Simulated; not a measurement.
# CHB (triplet): wB97M-V, HSE06 over a scan of the distance B1–H3, 6-31G

How well do these functionals follow the top wave-function level for CHB (triplet) over a scan of the distance B1–H3?

Program: an electronic-structure code, Gaussian basis. Level of theory: 6-31G, all electrons in the functionals. These are calculated values, not measurements.

To be run: wB97M-V, HSE06, at 0.937 Å; 1.038 Å; 1.179 Å; 1.325 Å; 1.415 Å; 1.631 Å; 1.857 Å; 2.209 Å; 2.539 Å; 3.235 Å; 3.994 Å.

20 further runs of the same task are left out: 2 for a mislabelled method, 10 that didn't finish, 8 set aside as unsound or not needed.

### 1 The geometry

The geometry derives from a PBE0/def2-TZVP stationary point (not a proven minimum). One bond is set to the value named and the two fragments are kept rigid.

3 atoms, charge 0, spin multiplicity 3.

Atoms are counted from 1 here; the program's logs count them from 0.

Bond lengths: B1–C2 1.449 Å, B1–H3 1.179 Å. Angles: C2–B1–H3 180.0°.

Geometry (Å):

```xyz
3
charge 0, multiplicity 3
B     0.0000    0.0000    0.0901
C     0.0000    0.0000   -1.3588
H     0.0000    0.0000    1.2688
```

No dispersion term is added; wB97M-V holds VV10 nonlocal correlation. HSE06 is the plane-wave form.

The geometry shown and the zero of energy belong to the point 1.179 Å. The yardstick, FCI, and other wave-function levels (R restricted, U unrestricted, valence and pair active spaces) come from earlier runs.

### 2 wB97M-V, 0.937 Å

Contents of in.yaml:

```yaml
crystal:
  periodic: [false, false, false]
  atoms:
    - {symbol: B, position_ang: [0.000000, 0.000000, 0.170640]}
    - {symbol: C, position_ang: [0.000000, 0.000000, -1.278279]}
    - {symbol: H, position_ang: [0.000000, 0.000000, 1.107640]}
basis:
  gaussian: {orbitals: 6-31G}
magnetization: {spin_polarized: true, initial_magnetization: 2}
hamiltonian: {xc: {name: wB97M-V}}
output: {orbitals: {seedname: orbitals}}
```

On the command line:

```bash
> dft run in.yaml --threads 1 --pin off --events-out ev --progress --plain --max-ram 2393MiB
```

Log (excerpt; [...] marks lines left out):

```text
Functional definition: wB97M-V
  name "wB97M-V"
  cite "Mardirossian & Head-Gordon, J. Chem. Phys. 144, 214110 (2016) doi:10.1063/1.4952647"
  cite "Becke, J. Chem. Phys. 107, 8554 (1997) doi:10.1063/1.475007"
  cite "Vydrov & Van Voorhis, J. Chem. Phys. 133, 244103 (2010) doi:10.1063/1.3521275"
  # Of w^i u^j: cxij and so on, Table III.
[...]
  gx(w, u) = 1 - cx + cx01*u + cx10*w
  gss(w, u) = css00 + css04*u^4 + css10*w + css20*w^2 + css43*w^4*u^3
  gos(w, u) = cos00 + cos10*w + (cos20 + cos21*u)*w^2 + (cos60 + cos61*u)*w^6
[...]
      + integral(e_c_pw_mod_opposite_spin*gos(b97_w_opposite, b97_u_opposite)) + vv10(b, c)
285 factors; integrals over basis functions are off by at most 1.3e-4 eV
91 factors; integrals over basis functions are off by at most 5.3e-6 eV
[...]
mean field -1720.72240335 eV, -63.2353819757 hartree, gradient 2.1e-6 eV, S^2 2.001639; 1 other end points of the search recorded, 0 dependent functions left out
reference -1720.72242456 eV, -63.2353827552 hartree; 7, 5 occupied and 13, 15 virtual orbitals, 285 factors
Total energy: -1720.72242456 eV, -63.2353827552 hartree
```

Wall time 1.4 s (1 thread of Arm Neoverse V2, shared host).

From the report: ⟨S²⟩ of the determinant 2.002 (pure triplet: 2.00).

### 3 wB97M-V, 1.038 Å

Contents of in.yaml:

```yaml
crystal:
  periodic: [false, false, false]
  atoms:
    - {symbol: B, position_ang: [0.000000, 0.000000, 0.136973]}
    - {symbol: C, position_ang: [0.000000, 0.000000, -1.311946]}
    - {symbol: H, position_ang: [0.000000, 0.000000, 1.174973]}
basis:
  gaussian: {orbitals: 6-31G}
magnetization: {spin_polarized: true, initial_magnetization: 2}
hamiltonian: {xc: {name: wB97M-V}}
output: {forces: true, orbitals: {seedname: orbitals}}
```

Same command.

Log:

```text
Functional definition: wB97M-V
  name "wB97M-V"
  cite "Mardirossian & Head-Gordon, J. Chem. Phys. 144, 214110 (2016) doi:10.1063/1.4952647"
  cite "Becke, J. Chem. Phys. 107, 8554 (1997) doi:10.1063/1.475007"
  cite "Vydrov & Van Voorhis, J. Chem. Phys. 133, 244103 (2010) doi:10.1063/1.3521275"
  # Of w^i u^j: cxij and so on, Table III.
  parameter omega = 0.3/bohr
  parameter cx = 0.15
  parameter cx01 = 1.007
  parameter cx10 = 0.259
  parameter css00 = 0.443
  parameter css04 = -1.437
  parameter css10 = -4.535
  parameter css20 = -3.390
  parameter css43 = 4.278
  parameter cos00 = 1.000
  parameter cos10 = 1.358
  parameter cos20 = 2.924
  parameter cos21 = -8.812
  parameter cos60 = -1.390
  parameter cos61 = 9.142
  parameter b = 6.0
  parameter c = 0.01
  gx(w, u) = 1 - cx + cx01*u + cx10*w
  gss(w, u) = css00 + css04*u^4 + css10*w + css20*w^2 + css43*w^4*u^3
  gos(w, u) = cos00 + cos10*w + (cos20 + cos21*u)*w^2 + (cos60 + cos61*u)*w^6
  exchange = spin_sum(e_x_unif_sr(omega)*gx(b97_w, b97_u_x)) + cx*exact_x_sr(omega) + exact_x_lr(omega)
  correlation = spin_sum(e_c_pw_mod_same_spin*gss(b97_w, b97_u_same))
      + integral(e_c_pw_mod_opposite_spin*gos(b97_w_opposite, b97_u_opposite)) + vv10(b, c)
285 factors; integrals over basis functions are off by at most 1.7e-4 eV
91 factors; integrals over basis functions are off by at most 6.1e-6 eV
mean field evaluation 1: about -1720.6404 eV, gradient 1.1e1 eV
mean field evaluation 2: about -1721.0927 eV, gradient 9.2e0 eV
mean field evaluation 4: about -1721.5767 eV, gradient 3.6e-1 eV
mean field evaluation 8: about -1721.5749 eV, gradient 2.3e-3 eV
mean field evaluation 16: about -1721.4493 eV, gradient 1.1e0 eV
mean field -1721.57487024 eV, -63.2667095559 hartree, gradient 1.4e-5 eV, S^2 2.001776; 1 other end points of the search recorded, 0 dependent functions left out
the calculation of the forces begins
reference -1721.57489145 eV, -63.2667103355 hartree; 7, 5 occupied and 13, 15 virtual orbitals, 285 factors
Total energy: -1721.57489145 eV, -63.2667103355 hartree
Atom 0 at     0.000000     0.000000     0.136973 Å, force    -0.000000    -0.000000    -4.694689 eV/Å
Atom 1 at     0.000000     0.000000    -1.311946 Å, force     0.000000    -0.000000    -0.570326 eV/Å
Atom 2 at     0.000000     0.000000     1.174973 Å, force     0.000000    -0.000000     5.265015 eV/Å
Dipole moment:    -0.000000     0.000000     0.568543 e Å
```

It took 1.5 s on 1 thread of Arm Neoverse V2, shared host.

From the report: ⟨S²⟩ of the determinant 2.002 (pure triplet: 2.00).

### 4 wB97M-V, 1.179 Å

Contents of in.yaml:

```yaml
crystal:
  periodic: [false, false, false]
  atoms:
    - {symbol: B, position_ang: [0.000000, 0.000000, 0.090069]}
    - {symbol: C, position_ang: [0.000000, 0.000000, -1.358850]}
    - {symbol: H, position_ang: [0.000000, 0.000000, 1.268781]}
basis:
  gaussian: {orbitals: 6-31G}
magnetization: {spin_polarized: true, initial_magnetization: 2}
hamiltonian: {xc: {name: wB97M-V}}
output: {forces: true, orbitals: {seedname: orbitals}}
```

The command is unchanged.

Log:

```text
Functional definition: wB97M-V
  name "wB97M-V"
  cite "Mardirossian & Head-Gordon, J. Chem. Phys. 144, 214110 (2016) doi:10.1063/1.4952647"
  cite "Becke, J. Chem. Phys. 107, 8554 (1997) doi:10.1063/1.475007"
  cite "Vydrov & Van Voorhis, J. Chem. Phys. 133, 244103 (2010) doi:10.1063/1.3521275"
  # Of w^i u^j: cxij and so on, Table III.
  parameter omega = 0.3/bohr
  parameter cx = 0.15
  parameter cx01 = 1.007
  parameter cx10 = 0.259
  parameter css00 = 0.443
  parameter css04 = -1.437
  parameter css10 = -4.535
  parameter css20 = -3.390
  parameter css43 = 4.278
  parameter cos00 = 1.000
  parameter cos10 = 1.358
  parameter cos20 = 2.924
  parameter cos21 = -8.812
  parameter cos60 = -1.390
  parameter cos61 = 9.142
  parameter b = 6.0
  parameter c = 0.01
  gx(w, u) = 1 - cx + cx01*u + cx10*w
  gss(w, u) = css00 + css04*u^4 + css10*w + css20*w^2 + css43*w^4*u^3
  gos(w, u) = cos00 + cos10*w + (cos20 + cos21*u)*w^2 + (cos60 + cos61*u)*w^6
  exchange = spin_sum(e_x_unif_sr(omega)*gx(b97_w, b97_u_x)) + cx*exact_x_sr(omega) + exact_x_lr(omega)
  correlation = spin_sum(e_c_pw_mod_same_spin*gss(b97_w, b97_u_same))
      + integral(e_c_pw_mod_opposite_spin*gos(b97_w_opposite, b97_u_opposite)) + vv10(b, c)
285 factors; integrals over basis functions are off by at most 2.2e-4 eV
91 factors; integrals over basis functions are off by at most 7.6e-6 eV
mean field evaluation 1: about -1720.8013 eV, gradient 1.2e1 eV
mean field evaluation 2: about -1721.2996 eV, gradient 1.0e1 eV
mean field evaluation 4: about -1721.8925 eV, gradient 3.8e-1 eV
mean field evaluation 8: about -1721.8922 eV, gradient 2.6e-3 eV
mean field evaluation 16: about -1721.8922 eV, gradient 7.1e-6 eV
mean field -1721.89222709 eV, -63.2783722050 hartree, gradient 7.1e-6 eV, S^2 2.002108; 1 other end points of the search recorded, 0 dependent functions left out
the calculation of the forces begins
reference -1721.89224839 eV, -63.2783729878 hartree; 7, 5 occupied and 13, 15 virtual orbitals, 285 factors
Total energy: -1721.89224839 eV, -63.2783729878 hartree
Atom 0 at     0.000000     0.000000     0.090069 Å, force    -0.000000     0.000000     0.832218 eV/Å
Atom 1 at     0.000000     0.000000    -1.358850 Å, force     0.000000     0.000000    -0.696952 eV/Å
Atom 2 at     0.000000     0.000000     1.268781 Å, force     0.000000     0.000000    -0.135265 eV/Å
Dipole moment:    -0.000000     0.000000     0.556768 e Å
```

Wall time 1.6 s (1 thread of Arm Neoverse V2, shared host).

From the report: ⟨S²⟩ of the determinant 2.002 (pure triplet: 2.00).

### 5 wB97M-V, 1.325 Å

Contents of in.yaml:

```yaml
crystal:
  periodic: [false, false, false]
  atoms:
    - {symbol: B, position_ang: [0.000000, 0.000000, 0.041306]}
    - {symbol: C, position_ang: [0.000000, 0.000000, -1.407613]}
    - {symbol: H, position_ang: [0.000000, 0.000000, 1.366306]}
basis:
  gaussian: {orbitals: 6-31G}
magnetization: {spin_polarized: true, initial_magnetization: 2}
hamiltonian: {xc: {name: wB97M-V}}
output: {orbitals: {seedname: orbitals}}
```

Launched as before.

Log (excerpt; [...] marks lines left out):

```text
Functional definition: wB97M-V
  name "wB97M-V"
  cite "Mardirossian & Head-Gordon, J. Chem. Phys. 144, 214110 (2016) doi:10.1063/1.4952647"
  cite "Becke, J. Chem. Phys. 107, 8554 (1997) doi:10.1063/1.475007"
  cite "Vydrov & Van Voorhis, J. Chem. Phys. 133, 244103 (2010) doi:10.1063/1.3521275"
  # Of w^i u^j: cxij and so on, Table III.
[...]
  gx(w, u) = 1 - cx + cx01*u + cx10*w
[...]
285 factors; integrals over basis functions are off by at most 2.5e-4 eV
91 factors; integrals over basis functions are off by at most 8.7e-6 eV
[...]
mean field -1721.64881615 eV, -63.2694270182 hartree, gradient 9.3e-6 eV, S^2 2.002803; 1 other end points of the search recorded, 0 dependent functions left out
reference -1721.64883761 eV, -63.2694278066 hartree; 7, 5 occupied and 13, 15 virtual orbitals, 285 factors
Total energy: -1721.64883761 eV, -63.2694278066 hartree
```

Run time: 1.3 s. Hardware: 1 thread of Arm Neoverse V2, shared host.

From the report: ⟨S²⟩ of the determinant 2.003 (pure triplet: 2.00).

From 1.179 Å: +5.6 kcal/mol.

### 6 wB97M-V, 1.415 Å

Contents of in.yaml:

```yaml
crystal:
  periodic: [false, false, false]
  atoms:
    - {symbol: B, position_ang: [0.000000, 0.000000, 0.011306]}
    - {symbol: C, position_ang: [0.000000, 0.000000, -1.437613]}
    - {symbol: H, position_ang: [0.000000, 0.000000, 1.426306]}
basis:
  gaussian: {orbitals: 6-31G}
magnetization: {spin_polarized: true, initial_magnetization: 2}
hamiltonian: {xc: {name: wB97M-V}}
output: {forces: true, orbitals: {seedname: orbitals}}
```

Same command.

Log:

```text
Functional definition: wB97M-V
  name "wB97M-V"
  cite "Mardirossian & Head-Gordon, J. Chem. Phys. 144, 214110 (2016) doi:10.1063/1.4952647"
  cite "Becke, J. Chem. Phys. 107, 8554 (1997) doi:10.1063/1.475007"
  cite "Vydrov & Van Voorhis, J. Chem. Phys. 133, 244103 (2010) doi:10.1063/1.3521275"
  # Of w^i u^j: cxij and so on, Table III.
  parameter omega = 0.3/bohr
  parameter cx = 0.15
  parameter cx01 = 1.007
  parameter cx10 = 0.259
  parameter css00 = 0.443
  parameter css04 = -1.437
  parameter css10 = -4.535
  parameter css20 = -3.390
  parameter css43 = 4.278
  parameter cos00 = 1.000
  parameter cos10 = 1.358
  parameter cos20 = 2.924
  parameter cos21 = -8.812
  parameter cos60 = -1.390
  parameter cos61 = 9.142
  parameter b = 6.0
  parameter c = 0.01
  gx(w, u) = 1 - cx + cx01*u + cx10*w
  gss(w, u) = css00 + css04*u^4 + css10*w + css20*w^2 + css43*w^4*u^3
  gos(w, u) = cos00 + cos10*w + (cos20 + cos21*u)*w^2 + (cos60 + cos61*u)*w^6
  exchange = spin_sum(e_x_unif_sr(omega)*gx(b97_w, b97_u_x)) + cx*exact_x_sr(omega) + exact_x_lr(omega)
  correlation = spin_sum(e_c_pw_mod_same_spin*gss(b97_w, b97_u_same))
      + integral(e_c_pw_mod_opposite_spin*gos(b97_w_opposite, b97_u_opposite)) + vv10(b, c)
285 factors; integrals over basis functions are off by at most 2.5e-4 eV
91 factors; integrals over basis functions are off by at most 9.0e-6 eV
mean field evaluation 1: about -1720.1124 eV, gradient 1.3e1 eV
mean field evaluation 2: about -1720.6209 eV, gradient 1.1e1 eV
mean field evaluation 4: about -1721.3498 eV, gradient 4.3e-1 eV
mean field evaluation 8: about -1721.3514 eV, gradient 9.6e-3 eV
mean field evaluation 16: about -1720.9007 eV, gradient 4.4e0 eV
mean field -1721.35139060 eV, -63.2584968305 hartree, gradient 1.3e-5 eV, S^2 2.003563; 1 other end points of the search recorded, 0 dependent functions left out
the calculation of the forces begins
reference -1721.35141218 eV, -63.2584976238 hartree; 7, 5 occupied and 13, 15 virtual orbitals, 285 factors
Total energy: -1721.35141218 eV, -63.2584976238 hartree
Atom 0 at     0.000000     0.000000     0.011306 Å, force     0.000000     0.000000     4.574942 eV/Å
Atom 1 at     0.000000     0.000000    -1.437613 Å, force     0.000000    -0.000000    -0.886198 eV/Å
Atom 2 at     0.000000     0.000000     1.426306 Å, force    -0.000000    -0.000000    -3.688745 eV/Å
Dipole moment:     0.000000    -0.000000     0.527135 e Å
```

It took 1.6 s on 1 thread of Arm Neoverse V2, shared host.

From the report: ⟨S²⟩ of the determinant 2.004 (pure triplet: 2.00).

From 1.179 Å: +12.5 kcal/mol.

### 7 wB97M-V, 1.631 Å

Contents of in.yaml:

```yaml
crystal:
  periodic: [false, false, false]
  atoms:
    - {symbol: B, position_ang: [0.000000, 0.000000, -0.060694]}
    - {symbol: C, position_ang: [0.000000, 0.000000, -1.509613]}
    - {symbol: H, position_ang: [0.000000, 0.000000, 1.570306]}
basis:
  gaussian: {orbitals: 6-31G}
magnetization: {spin_polarized: true, initial_magnetization: 2}
hamiltonian: {xc: {name: wB97M-V}}
output: {forces: true, orbitals: {seedname: orbitals}}
```

Same command.

Log:

```text
Functional definition: wB97M-V
  name "wB97M-V"
  cite "Mardirossian & Head-Gordon, J. Chem. Phys. 144, 214110 (2016) doi:10.1063/1.4952647"
  cite "Becke, J. Chem. Phys. 107, 8554 (1997) doi:10.1063/1.475007"
  cite "Vydrov & Van Voorhis, J. Chem. Phys. 133, 244103 (2010) doi:10.1063/1.3521275"
  # Of w^i u^j: cxij and so on, Table III.
  parameter omega = 0.3/bohr
  parameter cx = 0.15
  parameter cx01 = 1.007
  parameter cx10 = 0.259
  parameter css00 = 0.443
  parameter css04 = -1.437
  parameter css10 = -4.535
  parameter css20 = -3.390
  parameter css43 = 4.278
  parameter cos00 = 1.000
  parameter cos10 = 1.358
  parameter cos20 = 2.924
  parameter cos21 = -8.812
  parameter cos60 = -1.390
  parameter cos61 = 9.142
  parameter b = 6.0
  parameter c = 0.01
  gx(w, u) = 1 - cx + cx01*u + cx10*w
  gss(w, u) = css00 + css04*u^4 + css10*w + css20*w^2 + css43*w^4*u^3
  gos(w, u) = cos00 + cos10*w + (cos20 + cos21*u)*w^2 + (cos60 + cos61*u)*w^6
  exchange = spin_sum(e_x_unif_sr(omega)*gx(b97_w, b97_u_x)) + cx*exact_x_sr(omega) + exact_x_lr(omega)
  correlation = spin_sum(e_c_pw_mod_same_spin*gss(b97_w, b97_u_same))
      + integral(e_c_pw_mod_opposite_spin*gos(b97_w_opposite, b97_u_opposite)) + vv10(b, c)
285 factors; integrals over basis functions are off by at most 2.3e-4 eV
91 factors; integrals over basis functions are off by at most 9.3e-6 eV
mean field evaluation 1: about -1719.1815 eV, gradient 1.3e1 eV
mean field evaluation 2: about -1719.6277 eV, gradient 1.1e1 eV
mean field evaluation 4: about -1720.4469 eV, gradient 4.9e-1 eV
mean field evaluation 8: about -1720.4527 eV, gradient 3.4e-2 eV
mean field evaluation 16: about -1720.4528 eV, gradient 4.2e-5 eV
mean field -1720.45275123 eV, -63.2254724428 hartree, gradient 1.8e-5 eV, S^2 2.007985; 1 other end points of the search recorded, 0 dependent functions left out
the calculation of the forces begins
reference -1720.45277323 eV, -63.2254732514 hartree; 7, 5 occupied and 13, 15 virtual orbitals, 285 factors
Total energy: -1720.45277323 eV, -63.2254732514 hartree
Atom 0 at     0.000000     0.000000    -0.060694 Å, force     0.000000    -0.000000     5.456672 eV/Å
Atom 1 at     0.000000     0.000000    -1.509613 Å, force    -0.000000     0.000000    -1.049094 eV/Å
Atom 2 at     0.000000     0.000000     1.570306 Å, force    -0.000000     0.000000    -4.407578 eV/Å
Dipole moment:    -0.000000     0.000000     0.493381 e Å
```

Run time: 1.7 s. Hardware: 1 thread of Arm Neoverse V2, shared host.

From the report: ⟨S²⟩ of the determinant 2.008 (pure triplet: 2.00).

From 1.179 Å: +33.2 kcal/mol.

[end of part 1 of 3]
